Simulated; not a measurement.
# BSiP (triplet): wB97X-V, wB97M-V, B2PLYP, RPA-PBE over vertical spin and charge gaps and displaced geometries, cc-pVDZ

How well do these functionals follow the top wave-function level for BSiP (triplet) over vertical spin and charge gaps and displaced geometries?

Computed with an electronic-structure code, Gaussian basis. Level: cc-pVDZ, all electrons in the functionals, frozen cores in the correlation of double hybrids and RPA.

The runs, in order: wB97X-V, wB97M-V, B2PLYP, RPA-PBE, at charge 0, triplet; charge 0, singlet; charge 0, quintet; charge 1, doublet; charge 1, quartet; displaced geometry v1; displaced geometry v2 (not every functional at every point).

24 further runs of the same task are left out: 1 for a known fault of the program, 10 that didn't finish, 13 set aside as unsound or not needed. Runs told in other sessions of the task aren't counted.

### 1 The geometry

The geometry is a PBE0/def2-TZVP stationary point (not a proven minimum).

3 atoms, charge 0, spin multiplicity 3.

Atoms are counted from 1 here; the program's logs count them from 0.

Bond lengths: B1–Si2 1.861 Å, Si2–P3 2.006 Å. Angles: B1–Si2–P3 180.0°.

Geometry (Å):

```xyz
3
charge 0, multiplicity 3
B     0.00000    0.00000    1.90970
Si    0.00000    0.00000    0.04840
P     0.00000    0.00000   -1.95810
```

No dispersion term is added; wB97X-V, wB97M-V hold VV10 nonlocal correlation.

The geometry shown and the zero of energy belong to the point charge 0, triplet. The yardstick, UCCSD(T), and other wave-function levels (R restricted, U unrestricted, valence and pair active spaces) come from earlier runs.

### 2 wB97X-V, charge 0, triplet

File in.yaml:

```yaml
crystal:
  periodic: [false, false, false]
  atoms:
    - {symbol: B, position_ang: [0.000000, 0.000000, 1.909700]}
    - {symbol: Si, position_ang: [0.000000, 0.000000, 0.048400]}
    - {symbol: P, position_ang: [0.000000, 0.000000, -1.958100]}
basis:
  gaussian: {orbitals: cc-pVDZ}
magnetization: {spin_polarized: true, initial_magnetization: 2}
hamiltonian: {xc: {name: wB97X-V}}
```

Launch:

```bash
$ dft run in.yaml --threads 1 --pin off --events-out ev --progress --plain --max-ram 2393MiB
```

Log:

```text
Functional definition: wB97X-V
  name "wB97X-V"
  cite "Mardirossian & Head-Gordon, Phys. Chem. Chem. Phys. 16, 9904 (2014) doi:10.1039/C3CP54374A"
  cite "Becke, J. Chem. Phys. 107, 8554 (1997) doi:10.1063/1.475007"
  cite "Vydrov & Van Voorhis, J. Chem. Phys. 133, 244103 (2010) doi:10.1063/1.3521275"
  parameter omega = 0.3/bohr
  parameter cx = 0.167
  parameter cx1 = 0.603
  parameter cx2 = 1.194
  parameter css0 = 0.556
  parameter css1 = -0.257
  parameter cos0 = 1.219
  parameter cos1 = -1.850
  parameter b = 6.0
  parameter c = 0.01
  exchange = spin_sum(e_x_unif_sr(omega)*poly(b97_u_x, 1 - cx, cx1, cx2)) + cx*exact_x_sr(omega) + exact_x_lr(omega)
  correlation = spin_sum(e_c_pw_same_spin*poly(b97_u_same, css0, css1))
      + integral(e_c_pw_opposite_spin*poly(b97_u_opposite, cos0, cos1)) + vv10(b, c)
510 factors; integrals over basis functions are off by at most 1.1e-3 eV
160 factors; integrals over basis functions are off by at most 1.8e-5 eV
mean field evaluation 1: about -17830.8160 eV, gradient 1.2e1 eV
mean field evaluation 2: about -17828.5418 eV, gradient 2.2e1 eV
mean field evaluation 4: about -17832.8097 eV, gradient 1.1e0 eV
mean field evaluation 8: about -17832.9422 eV, gradient 1.4e-1 eV
mean field evaluation 16: about -17832.9990 eV, gradient 7.8e-2 eV
mean field evaluation 32: about -17832.9403 eV, gradient 2.3e-2 eV
mean field -17832.99966249 eV, -655.3506499552 hartree, gradient 2.1e-5 eV, S^2 2.380197; 5 other end points of the search recorded, 0 dependent functions left out
reference -17832.99966242 eV, -655.3506499527 hartree; 18, 16 occupied and 32, 34 virtual orbitals, 510 factors
Total energy: -17832.99966242 eV, -655.3506499527 hartree
```

Run time: 19 s. Hardware: 1 thread of Arm Neoverse V1, shared host.

From the report: ⟨S²⟩ of the determinant 2.380 (pure triplet: 2.00).

### 3 wB97X-V, charge 0, quintet

in.yaml, as its differences from that of step 2:

```diff
@@ -8,3 +8,3 @@
   gaussian: {orbitals: cc-pVDZ}
-magnetization: {spin_polarized: true, initial_magnetization: 2}
+magnetization: {spin_polarized: true, initial_magnetization: 4}
 hamiltonian: {xc: {name: wB97X-V}}
```

Launched as before.

Log, shortened:

```text
Functional definition: wB97X-V
  name "wB97X-V"
  cite "Mardirossian & Head-Gordon, Phys. Chem. Chem. Phys. 16, 9904 (2014) doi:10.1039/C3CP54374A"
  cite "Becke, J. Chem. Phys. 107, 8554 (1997) doi:10.1063/1.475007"
  cite "Vydrov & Van Voorhis, J. Chem. Phys. 133, 244103 (2010) doi:10.1063/1.3521275"
[...]
      + integral(e_c_pw_opposite_spin*poly(b97_u_opposite, cos0, cos1)) + vv10(b, c)
510 factors; integrals over basis functions are off by at most 1.1e-3 eV
160 factors; integrals over basis functions are off by at most 1.8e-5 eV
[...]
mean field -17832.28040261 eV, -655.3242176422 hartree, gradient 6.3e-5 eV, S^2 6.030227; 0 other end points of the search recorded, 0 dependent functions left out
reference -17832.28040297 eV, -655.3242176553 hartree; 19, 15 occupied and 31, 35 virtual orbitals, 510 factors
Total energy: -17832.28040297 eV, -655.3242176553 hartree
```

Run time: 7.5 s. Hardware: 1 thread of Arm Neoverse V1, shared host.

From the report: ⟨S²⟩ of the determinant 6.030 (pure quintet: 6.00).

From charge 0, triplet: +69.4 kJ/mol.

### 4 wB97X-V, charge 1, doublet

in.yaml, as its differences from that of step 3:

```diff
@@ -8,3 +8,4 @@
   gaussian: {orbitals: cc-pVDZ}
-magnetization: {spin_polarized: true, initial_magnetization: 4}
+total_charge: 1
+magnetization: {spin_polarized: true, initial_magnetization: 1}
 hamiltonian: {xc: {name: wB97X-V}}
```

The command is unchanged.

Log, shortened:

```text
Functional definition: wB97X-V
  name "wB97X-V"
  cite "Mardirossian & Head-Gordon, Phys. Chem. Chem. Phys. 16, 9904 (2014) doi:10.1039/C3CP54374A"
  cite "Becke, J. Chem. Phys. 107, 8554 (1997) doi:10.1063/1.475007"
  cite "Vydrov & Van Voorhis, J. Chem. Phys. 133, 244103 (2010) doi:10.1063/1.3521275"
[...]
      + integral(e_c_pw_opposite_spin*poly(b97_u_opposite, cos0, cos1)) + vv10(b, c)
510 factors; integrals over basis functions are off by at most 1.1e-3 eV
160 factors; integrals over basis functions are off by at most 1.8e-5 eV
[...]
mean field -17824.75969042 eV, -655.0478365667 hartree, gradient 2.5e-5 eV, S^2 1.817793; 10 other end points of the search recorded, 0 dependent functions left out
reference -17824.75969066 eV, -655.0478365758 hartree; 17, 16 occupied and 33, 34 virtual orbitals, 510 factors
Total energy: -17824.75969066 eV, -655.0478365758 hartree
```

Wall time 43 s (1 thread of Arm Neoverse V1, shared host).

From the report: ⟨S²⟩ of the determinant 1.818 (pure doublet: 0.75). The determinant of wB97X-V (⟨S²⟩ 1.82) is far from a pure spin state, so its energy mixes those of several spin states; that is harmless only where they are near-degenerate.

From charge 0, triplet: +795.0 kJ/mol.

### 5 wB97M-V, charge 0, triplet

in.yaml, as its differences from that of step 4:

```diff
@@ -8,4 +8,4 @@
   gaussian: {orbitals: cc-pVDZ}
-total_charge: 1
-magnetization: {spin_polarized: true, initial_magnetization: 1}
-hamiltonian: {xc: {name: wB97X-V}}
+magnetization: {spin_polarized: true, initial_magnetization: 2}
+hamiltonian: {xc: {name: wB97M-V}}
+output: {forces: true, orbitals: {seedname: orbitals}}
```

Launched as before.

Log, shortened:

```text
Functional definition: wB97M-V
  name "wB97M-V"
  cite "Mardirossian & Head-Gordon, J. Chem. Phys. 144, 214110 (2016) doi:10.1063/1.4952647"
  cite "Becke, J. Chem. Phys. 107, 8554 (1997) doi:10.1063/1.475007"
  cite "Vydrov & Van Voorhis, J. Chem. Phys. 133, 244103 (2010) doi:10.1063/1.3521275"
  # Of w^i u^j: cxij and so on, Table III.
[...]
  gx(w, u) = 1 - cx + cx01*u + cx10*w
  gss(w, u) = css00 + css04*u^4 + css10*w + css20*w^2 + css43*w^4*u^3
  gos(w, u) = cos00 + cos10*w + (cos20 + cos21*u)*w^2 + (cos60 + cos61*u)*w^6
[...]
      + integral(e_c_pw_mod_opposite_spin*gos(b97_w_opposite, b97_u_opposite)) + vv10(b, c)
510 factors; integrals over basis functions are off by at most 1.1e-3 eV
160 factors; integrals over basis functions are off by at most 1.8e-5 eV
[...]
mean field -17834.99072460 eV, -655.4238201383 hartree, gradient 2.6e-5 eV, S^2 2.333071; 3 other end points of the search recorded, 0 dependent functions left out
[...]
reference -17834.99075576 eV, -655.4238212831 hartree; 18, 16 occupied and 32, 34 virtual orbitals, 510 factors
Total energy: -17834.99075576 eV, -655.4238212831 hartree
Atom 0 at     0.000000     0.000000     1.909700 Å, force     0.000000     0.000000     0.128399 eV/Å
Atom 1 at     0.000000     0.000000     0.048400 Å, force     0.000000    -0.000000    -0.137351 eV/Å
Atom 2 at     0.000000     0.000000    -1.958100 Å, force     0.000000    -0.000000     0.008952 eV/Å
Dipole moment:    -0.000000     0.000000     0.233168 e Å
```

It took 19 s on 1 thread of Arm Neoverse V1, shared host.

From the report: ⟨S²⟩ of the determinant 2.333 (pure triplet: 2.00).

### 6 wB97M-V, charge 0, singlet

in.yaml, as its differences from that of step 5:

```diff
@@ -8,4 +8,4 @@
   gaussian: {orbitals: cc-pVDZ}
-magnetization: {spin_polarized: true, initial_magnetization: 2}
+magnetization: {spin_polarized: true, initial_magnetization: 0}
 hamiltonian: {xc: {name: wB97M-V}}
-output: {forces: true, orbitals: {seedname: orbitals}}
+output: {orbitals: {seedname: orbitals}}
```

The command is unchanged.

Log, shortened:

```text
Functional definition: wB97M-V
  name "wB97M-V"
  cite "Mardirossian & Head-Gordon, J. Chem. Phys. 144, 214110 (2016) doi:10.1063/1.4952647"
  cite "Becke, J. Chem. Phys. 107, 8554 (1997) doi:10.1063/1.475007"
  cite "Vydrov & Van Voorhis, J. Chem. Phys. 133, 244103 (2010) doi:10.1063/1.3521275"
  # Of w^i u^j: cxij and so on, Table III.
[...]
  gx(w, u) = 1 - cx + cx01*u + cx10*w
  gss(w, u) = css00 + css04*u^4 + css10*w + css20*w^2 + css43*w^4*u^3
  gos(w, u) = cos00 + cos10*w + (cos20 + cos21*u)*w^2 + (cos60 + cos61*u)*w^6
[...]
      + integral(e_c_pw_mod_opposite_spin*gos(b97_w_opposite, b97_u_opposite)) + vv10(b, c)
510 factors; integrals over basis functions are off by at most 1.1e-3 eV
160 factors; integrals over basis functions are off by at most 1.8e-5 eV
[...]
mean field -17835.14530931 eV, -655.4295010214 hartree, gradient 3.6e-6 eV, S^2 0.065491; 4 other end points of the search recorded, 0 dependent functions left out
reference -17835.14534131 eV, -655.4295021975 hartree; 17, 17 occupied and 33, 33 virtual orbitals, 510 factors
Total energy: -17835.14534131 eV, -655.4295021975 hartree
```

It took 28 s on 1 thread of Arm Neoverse V1, shared host.

From the report: ⟨S²⟩ of the determinant 0.065 (pure singlet: 0.00).

From charge 0, triplet: -14.9 kJ/mol.

### 7 wB97M-V, charge 0, quintet

in.yaml, as its differences from that of step 6:

```diff
@@ -8,3 +8,3 @@
   gaussian: {orbitals: cc-pVDZ}
-magnetization: {spin_polarized: true, initial_magnetization: 0}
+magnetization: {spin_polarized: true, initial_magnetization: 4}
 hamiltonian: {xc: {name: wB97M-V}}
```

The command is unchanged.

Log, shortened:

```text
Functional definition: wB97M-V
  name "wB97M-V"
  cite "Mardirossian & Head-Gordon, J. Chem. Phys. 144, 214110 (2016) doi:10.1063/1.4952647"
  cite "Becke, J. Chem. Phys. 107, 8554 (1997) doi:10.1063/1.475007"
  cite "Vydrov & Van Voorhis, J. Chem. Phys. 133, 244103 (2010) doi:10.1063/1.3521275"
  # Of w^i u^j: cxij and so on, Table III.
[...]
  gx(w, u) = 1 - cx + cx01*u + cx10*w
  gss(w, u) = css00 + css04*u^4 + css10*w + css20*w^2 + css43*w^4*u^3
  gos(w, u) = cos00 + cos10*w + (cos20 + cos21*u)*w^2 + (cos60 + cos61*u)*w^6
[...]
      + integral(e_c_pw_mod_opposite_spin*gos(b97_w_opposite, b97_u_opposite)) + vv10(b, c)
510 factors; integrals over basis functions are off by at most 1.1e-3 eV
160 factors; integrals over basis functions are off by at most 1.8e-5 eV
[...]
mean field -17834.25956365 eV, -655.3969504687 hartree, gradient 7.2e-5 eV, S^2 6.018030; 0 other end points of the search recorded, 0 dependent functions left out
reference -17834.25959471 eV, -655.3969516103 hartree; 19, 15 occupied and 31, 35 virtual orbitals, 510 factors
Total energy: -17834.25959471 eV, -655.3969516103 hartree
```

Wall time 9 s (1 thread of Arm Neoverse V1, shared host).

From the report: ⟨S²⟩ of the determinant 6.018 (pure quintet: 6.00).

From charge 0, triplet: +70.5 kJ/mol.

### 8 wB97M-V, charge 1, doublet

in.yaml, as its differences from that of step 7:

```diff
@@ -8,4 +8,5 @@
   gaussian: {orbitals: cc-pVDZ}
-magnetization: {spin_polarized: true, initial_magnetization: 4}
+total_charge: 1
+magnetization: {spin_polarized: true, initial_magnetization: 1}
 hamiltonian: {xc: {name: wB97M-V}}
-output: {orbitals: {seedname: orbitals}}
+output: {forces: true, orbitals: {seedname: orbitals}}
```

Launched as before.

Log, shortened:

```text
Functional definition: wB97M-V
  name "wB97M-V"
  cite "Mardirossian & Head-Gordon, J. Chem. Phys. 144, 214110 (2016) doi:10.1063/1.4952647"
  cite "Becke, J. Chem. Phys. 107, 8554 (1997) doi:10.1063/1.475007"
  cite "Vydrov & Van Voorhis, J. Chem. Phys. 133, 244103 (2010) doi:10.1063/1.3521275"
  # Of w^i u^j: cxij and so on, Table III.
[...]
  gx(w, u) = 1 - cx + cx01*u + cx10*w
  gss(w, u) = css00 + css04*u^4 + css10*w + css20*w^2 + css43*w^4*u^3
  gos(w, u) = cos00 + cos10*w + (cos20 + cos21*u)*w^2 + (cos60 + cos61*u)*w^6
[...]
      + integral(e_c_pw_mod_opposite_spin*gos(b97_w_opposite, b97_u_opposite)) + vv10(b, c)
510 factors; integrals over basis functions are off by at most 1.1e-3 eV
160 factors; integrals over basis functions are off by at most 1.8e-5 eV
[...]
mean field -17826.86532328 eV, -655.1252171471 hartree, gradient 1.8e-5 eV, S^2 1.743962; 10 other end points of the search recorded, 0 dependent functions left out
[...]
reference -17826.86535621 eV, -655.1252183572 hartree; 17, 16 occupied and 33, 34 virtual orbitals, 510 factors
Total energy: -17826.86535621 eV, -655.1252183572 hartree
Atom 0 at     0.000000     0.000000     1.909700 Å, force     0.000000    -0.000000     0.443051 eV/Å
Atom 1 at     0.000000     0.000000     0.048400 Å, force     0.000000     0.000000     0.850995 eV/Å
Atom 2 at     0.000000     0.000000    -1.958100 Å, force     0.000000    -0.000000    -1.294046 eV/Å
Dipole moment:    -0.000000     0.000000     0.614375 e Å
```

It took 55 s on 1 thread of Arm Neoverse V1, shared host.

From the report: ⟨S²⟩ of the determinant 1.744 (pure doublet: 0.75). The determinant of wB97M-V (⟨S²⟩ 1.74) is far from a pure spin state, so its energy mixes those of several spin states; that is harmless only where they are near-degenerate.

From charge 0, triplet: +784.0 kJ/mol.

### 9 wB97M-V, charge 1, quartet

in.yaml, as its differences from that of step 8:

```diff
@@ -9,4 +9,4 @@
 total_charge: 1
-magnetization: {spin_polarized: true, initial_magnetization: 1}
+magnetization: {spin_polarized: true, initial_magnetization: 3}
 hamiltonian: {xc: {name: wB97M-V}}
-output: {forces: true, orbitals: {seedname: orbitals}}
+output: {orbitals: {seedname: orbitals}}
```

Same command.

Log, shortened:

```text
Functional definition: wB97M-V
  name "wB97M-V"
  cite "Mardirossian & Head-Gordon, J. Chem. Phys. 144, 214110 (2016) doi:10.1063/1.4952647"
  cite "Becke, J. Chem. Phys. 107, 8554 (1997) doi:10.1063/1.475007"
  cite "Vydrov & Van Voorhis, J. Chem. Phys. 133, 244103 (2010) doi:10.1063/1.3521275"
  # Of w^i u^j: cxij and so on, Table III.
[...]
  gx(w, u) = 1 - cx + cx01*u + cx10*w
  gss(w, u) = css00 + css04*u^4 + css10*w + css20*w^2 + css43*w^4*u^3
  gos(w, u) = cos00 + cos10*w + (cos20 + cos21*u)*w^2 + (cos60 + cos61*u)*w^6
[...]
      + integral(e_c_pw_mod_opposite_spin*gos(b97_w_opposite, b97_u_opposite)) + vv10(b, c)
510 factors; integrals over basis functions are off by at most 1.1e-3 eV
160 factors; integrals over basis functions are off by at most 1.8e-5 eV
[...]
mean field -17826.13565499 eV, -655.0984023323 hartree, gradient 9.8e-6 eV, S^2 3.766135; 5 other end points of the search recorded, 0 dependent functions left out
reference -17826.13568795 eV, -655.0984035435 hartree; 18, 15 occupied and 32, 35 virtual orbitals, 510 factors
Total energy: -17826.13568795 eV, -655.0984035435 hartree
```

Run time: 23 s. Hardware: 1 thread of Arm Neoverse V1, shared host.

From the report: ⟨S²⟩ of the determinant 3.766 (pure quartet: 3.75).

From charge 0, triplet: +854.4 kJ/mol.

### 10 wB97M-V, displaced geometry v1

File in.yaml:

```yaml
crystal:
  periodic: [false, false, false]
  atoms:
    - {symbol: B, position_ang: [-0.015433, -0.009008, 1.931340]}
    - {symbol: Si, position_ang: [-0.016266, -0.025151, 0.058887]}
    - {symbol: P, position_ang: [0.031698, 0.034159, -1.990227]}
basis:
  gaussian: {orbitals: cc-pVDZ}
magnetization: {spin_polarized: true, initial_magnetization: 2}
hamiltonian: {xc: {name: wB97M-V}}
output: {forces: true, orbitals: {seedname: orbitals}}
```

The command is unchanged.

Log, shortened:

```text
Functional definition: wB97M-V
  name "wB97M-V"
  cite "Mardirossian & Head-Gordon, J. Chem. Phys. 144, 214110 (2016) doi:10.1063/1.4952647"
  cite "Becke, J. Chem. Phys. 107, 8554 (1997) doi:10.1063/1.475007"
  cite "Vydrov & Van Voorhis, J. Chem. Phys. 133, 244103 (2010) doi:10.1063/1.3521275"
  # Of w^i u^j: cxij and so on, Table III.
[...]
  gx(w, u) = 1 - cx + cx01*u + cx10*w
  gss(w, u) = css00 + css04*u^4 + css10*w + css20*w^2 + css43*w^4*u^3
  gos(w, u) = cos00 + cos10*w + (cos20 + cos21*u)*w^2 + (cos60 + cos61*u)*w^6
[...]
      + integral(e_c_pw_mod_opposite_spin*gos(b97_w_opposite, b97_u_opposite)) + vv10(b, c)
510 factors; integrals over basis functions are off by at most 1.1e-3 eV
160 factors; integrals over basis functions are off by at most 1.4e-5 eV
[...]
mean field -17834.96873032 eV, -655.4230118631 hartree, gradient 9.9e-12 eV, S^2 2.408765; 4 other end points of the search recorded, 0 dependent functions left out
[...]
reference -17834.96876157 eV, -655.4230130119 hartree; 18, 16 occupied and 32, 34 virtual orbitals, 510 factors
Total energy: -17834.96876157 eV, -655.4230130119 hartree
Atom 0 at    -0.015433    -0.009008     1.931340 Å, force    -0.006434    -0.011925    -0.226214 eV/Å
Atom 1 at    -0.016266    -0.025151     0.058887 Å, force     0.033482     0.047329    -0.682091 eV/Å
Atom 2 at     0.031698     0.034159    -1.990227 Å, force    -0.027048    -0.035405     0.908305 eV/Å
Dipole moment:    -0.005915    -0.007643     0.211181 e Å
```

Wall time 71 s (1 thread of Arm Neoverse V1, shared host).

From the report: ⟨S²⟩ of the determinant 2.409 (pure triplet: 2.00).

From charge 0, triplet: +2.1 kJ/mol.

### 11 wB97M-V, displaced geometry v2

File in.yaml:

```yaml
crystal:
  periodic: [false, false, false]
  atoms:
    - {symbol: B, position_ang: [0.084376, 0.005225, 1.904698]}
    - {symbol: Si, position_ang: [-0.080498, 0.013599, 0.054991]}
    - {symbol: P, position_ang: [-0.003878, -0.018825, -1.959689]}
basis:
  gaussian: {orbitals: cc-pVDZ}
magnetization: {spin_polarized: true, initial_magnetization: 2}
hamiltonian: {xc: {name: wB97M-V}}
output: {forces: true, orbitals: {seedname: orbitals}}
```

Launched as before.

Log, shortened:

```text
Functional definition: wB97M-V
  name "wB97M-V"
  cite "Mardirossian & Head-Gordon, J. Chem. Phys. 144, 214110 (2016) doi:10.1063/1.4952647"
  cite "Becke, J. Chem. Phys. 107, 8554 (1997) doi:10.1063/1.475007"
  cite "Vydrov & Van Voorhis, J. Chem. Phys. 133, 244103 (2010) doi:10.1063/1.3521275"
  # Of w^i u^j: cxij and so on, Table III.
[...]
  gx(w, u) = 1 - cx + cx01*u + cx10*w
  gss(w, u) = css00 + css04*u^4 + css10*w + css20*w^2 + css43*w^4*u^3
  gos(w, u) = cos00 + cos10*w + (cos20 + cos21*u)*w^2 + (cos60 + cos61*u)*w^6
[...]
      + integral(e_c_pw_mod_opposite_spin*gos(b97_w_opposite, b97_u_opposite)) + vv10(b, c)
510 factors; integrals over basis functions are off by at most 1.1e-3 eV
160 factors; integrals over basis functions are off by at most 1.4e-5 eV
[...]
mean field -17834.98481494 eV, -655.4236029621 hartree, gradient 1.2e-9 eV, S^2 2.350690; 5 other end points of the search recorded, 0 dependent functions left out
[...]
reference -17834.98484613 eV, -655.4236041084 hartree; 18, 16 occupied and 32, 34 virtual orbitals, 510 factors
Total energy: -17834.98484613 eV, -655.4236041084 hartree
Atom 0 at     0.084376     0.005225     1.904698 Å, force    -0.017785     0.004752     0.188133 eV/Å
Atom 1 at    -0.080498     0.013599     0.054991 Å, force     0.057298    -0.013192    -0.392928 eV/Å
Atom 2 at    -0.003878    -0.018825    -1.959689 Å, force    -0.039513     0.008440     0.204795 eV/Å
Dipole moment:    -0.013274     0.004377     0.224136 e Å
```

Wall time 50 s (1 thread of Arm Neoverse V1, shared host).

From the report: ⟨S²⟩ of the determinant 2.351 (pure triplet: 2.00).

From charge 0, triplet: +0.6 kJ/mol.

### 12 B2PLYP, charge 0, triplet

File in.yaml:

```yaml
crystal:
  periodic: [false, false, false]
  atoms:
    - {symbol: B, position_ang: [0.000000, 0.000000, 1.909700]}
    - {symbol: Si, position_ang: [0.000000, 0.000000, 0.048400]}
    - {symbol: P, position_ang: [0.000000, 0.000000, -1.958100]}
basis:
  gaussian: {orbitals: cc-pVDZ}
magnetization: {spin_polarized: true, initial_magnetization: 2}
hamiltonian: {xc: {name: B2PLYP}}
correlation: {electrons: outside_noble_gas}
```

Launched as before.

Log, shortened:

```text
Functional definition: B2PLYP
  name "B2PLYP"
  cite "Grimme, J. Chem. Phys. 124, 034108 (2006) doi:10.1063/1.2148954"
  cite "Becke, Phys. Rev. A 38, 3098 (1988) doi:10.1103/PhysRevA.38.3098"
  cite "Lee, Yang & Parr, Phys. Rev. B 37, 785 (1988) doi:10.1103/PhysRevB.37.785"
[...]
510 factors; integrals over basis functions are off by at most 1.1e-3 eV
[...]
mean field -17826.51220220 eV, -655.1122401871 hartree, gradient 2.7e-6 eV, S^2 2.488488; 4 other end points of the search recorded, 0 dependent functions left out
11 core orbitals not correlated: weight in the atoms' cores, before any rotation towards them, 1.000 or more for the frozen orbitals, at most 0.000 for the correlated occupied ones
reference -17826.51232866 eV, -655.1122448340 hartree; 7, 5 occupied and 32, 34 virtual orbitals, 510 factors
second order -8.14742819 eV of doubles, -0.00000000 eV of singles
Total energy: -17828.71213427 eV, -655.1930861992 hartree
```

Wall time 7 s (1 thread of Arm Neoverse V1, shared host).

From the report: ⟨S²⟩ of the determinant 2.488 (pure triplet: 2.00).

(Part 1 of 2 ends here.)
